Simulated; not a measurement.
**Data sheet: LaSe (DFT)**

LaSe (rock salt, space group No. 225), a = b = c = 6.106 Å, α = β = γ = 90.00°; the cell used has 2 atoms.

Space group Fm-3m (No. 225), rock salt; conventional cell a = b = c = 6.106 Å, α = β = γ = 90.00°.

Method: plane-wave PAW PBE. The cell and atoms are relaxed at this level. Other levels are named where they apply.

Cell and energy:

```yaml
volume_per_atom: 28.45 Å³
density: 6.36 g/cm³
Formation energy from the elements (no fitted shifts): -1.99 eV/atom
```

Electronic structure:

```yaml
electronic_character: metallic (no gap)
Density of states at the Fermi level: 0.74 states/eV per atom (mean over ±0.08 eV)
```

Mechanics:

```yaml
Bulk modulus (Birch–Murnaghan fit): 686 kbar
Pressure derivative B′: 4.6
```

Measured values beside these (the calculation is for a static lattice, so differences also hold thermal and zero-point effects unless the basis says static lattice):

| quantity | measured | PBE | basis and source |
|---|---|---|---|
| ΔH_f (eV/atom) | -2.10 | -1.99 | room temperature; 298 K; as given in Amanda Wang, Ryan Kingsbury, Matthew McDermott et al., Scientific Reports (2021), doi:10.1038/s41598-021-94550-5 |

The workflow started from an entry of the Crystallography Open Database (COD). Whether it is the stable phase at ambient conditions was not checked. The PBE relaxation kept the symmetry of its start; its stability against distortions is not shown here. With an odd number of electrons in the cell and no spin polarisation, the count alone makes it a metal. The references are the lowest solids computed at this level, not always the standard phases. Spin–orbit coupling is left out wherever it is not named.

Potentials: the later of the program's two PAW sets.
